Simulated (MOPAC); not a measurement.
Job for MOPAC: PM6 on H2O (SMILES O).

```
PM6 1SCF PRECISE CHARGE=0 THREADS=1
H2O

O     -0.07948816 1     0.56944632 1     3.88366394 1
H     -0.05849081 1    -0.18453761 1     3.27077226 1
H     -0.19435127 1     0.19553478 1     4.76185864 1
```

Program output:

```
*******************************************************************************
 **                                                                           **
 **                              MOPAC v23.2.5                                **
 **                                                                           **
 *******************************************************************************
 ** MOPAC's Digital Object Identifier: https://doi.org/10.5281/zenodo.6511958 **
 **                                                                           **
 ** Please cite the open-source release paper for use of this MOPAC version:  **
 ** J. E. Moussa and J. J. P. Stewart (2026)                                  **
 ** MOPAC: An open-source semiempirical molecular orbital program             **
 ** J. Open Source Softw., 11(119), 8025, https://doi.org/10.21105/joss.08025 **
 *******************************************************************************

                              PM6 CALCULATION RESULTS

 *******************************************************************************
 *  PM6        - The PM6 Hamiltonian to be used
 *
 *
 *
 *                 CHARGE ON SYSTEM = 0
 *
 *
 *
 *  PRECISE    - TIGHTER CRITERIA TO BE USED
 *  1SCF       - DO 1 SCF AND THEN STOP
 *  THREADS=1  - MULTI-THREADING NOT USED
 *  T=         - A TIME OF 172800.0 SECONDS REQUESTED
 *  DUMP=N     - RESTART FILE WRITTEN EVERY 7200.0 SECONDS REQUESTED
 *******************************************************************************
PM6 1SCF PRECISE CHARGE=0 THREADS=1
 H2O

   ATOM   CHEMICAL          X               Y               Z
  NUMBER   SYMBOL      (ANGSTROMS)     (ANGSTROMS)     (ANGSTROMS)

     1       O         -0.07948816  *   0.56944632  *   3.88366394  *
     2       H         -0.05849081  *  -0.18453761  *   3.27077226  *
     3       H         -0.19435127  *   0.19553478  *   4.76185864  *



          CARTESIAN COORDINATES

    NO.       ATOM           X           Y           Z

     1         O         -0.0795      0.5694      3.8837
     2         H         -0.0585     -0.1845      3.2708
     3         H         -0.1944      0.1955      4.7619

 General Reference for PM6:
 "Optimization of Parameters for Semiempirical Methods V: Modification of NDDO Approximations
 and Application to 70 Elements", J. J. P. Stewart, J. Mol. Mod., 13, 1173-1213 (2007)
 URL: https://link.springer.com/article/10.1007/s00894-007-0233-4

           Empirical Formula: H2 O  =     3 atoms



      MOLECULAR POINT GROUP   :   C2v


      RHF CALCULATION, NO. OF DOUBLY OCCUPIED LEVELS = 4


 -------------------------------------------------------------------------------
 PM6 1SCF PRECISE CHARGE=0 THREADS=1
 H2O



     1SCF WAS SPECIFIED, SO BFGS WAS NOT USED
     SCF FIELD WAS ACHIEVED


                              PM6 CALCULATION
                                                       MOPAC v23.2.5 Linux




          FINAL HEAT OF FORMATION =        -54.16223 KCAL/MOL =    -226.61476 KJ/MOL


          COSMO AREA              =         42.47 SQUARE ANGSTROMS
          COSMO VOLUME            =         25.10 CUBIC ANGSTROMS

          IONIZATION POTENTIAL    =         11.797127 EV
          HOMO LUMO ENERGIES (EV) =        -11.797  3.939
          NO. OF FILLED LEVELS    =          4
          MOLECULAR WEIGHT        =         18.0152         POINT GROUP:  C2v

          MOLECULAR DIMENSIONS (Angstroms)

            Atom       Atom       Distance
            H     3    H     2     1.54475
            O     1    H     3     0.58120
            H     3    H     2     0.00000


          SCF CALCULATIONS        =          1





   ATOM   CHEMICAL          X               Y               Z
  NUMBER   SYMBOL      (ANGSTROMS)     (ANGSTROMS)     (ANGSTROMS)

     1       O         -0.07948816  *   0.56944632  *   3.88366394  *
     2       H         -0.05849081  *  -0.18453761  *   3.27077226  *
     3       H         -0.19435127  *   0.19553478  *   4.76185864  *

                             CARTESIAN COORDINATES

   1    O       -0.079488160     0.569446320     3.883663940
   2    H       -0.058490810    -0.184537610     3.270772260
   3    H       -0.194351270     0.195534780     4.761858640


           Empirical Formula: H2 O  =     3 atoms



      MOLECULAR POINT GROUP   :   C2v


                  EIGENVALUES
 -30.08379 -18.68521 -14.17342 -11.79713   3.93919   5.88224


              NET ATOMIC CHARGES AND DIPOLE CONTRIBUTIONS

  ATOM NO.   TYPE          CHARGE      No. of ELECS.   s-Pop       p-Pop
    1          O          -0.615829        6.6158     1.77956     4.83626
    2          H           0.309038        0.6910     0.69096
    3          H           0.306790        0.6932     0.69321
 DIPOLE           X         Y         Z       TOTAL
 POINT-CHG.    -0.138    -1.670     0.384     1.719
 HYBRID        -0.032    -0.382     0.096     0.395
 SUM           -0.171    -2.052     0.481     2.114


          ATOMIC ORBITAL ELECTRON POPULATIONS

     Atom    s        px        py        pz
    1  O   1.77956   1.99151   1.50266   1.34209
    2  H   0.69096
    3  H   0.69321

 **********************
 *                    *
 * JOB ENDED NORMALLY *
 *                    *
 **********************




 == MOPAC DONE ==
```

The run finished.

Cost: about 0.010 core-seconds (a rough figure).
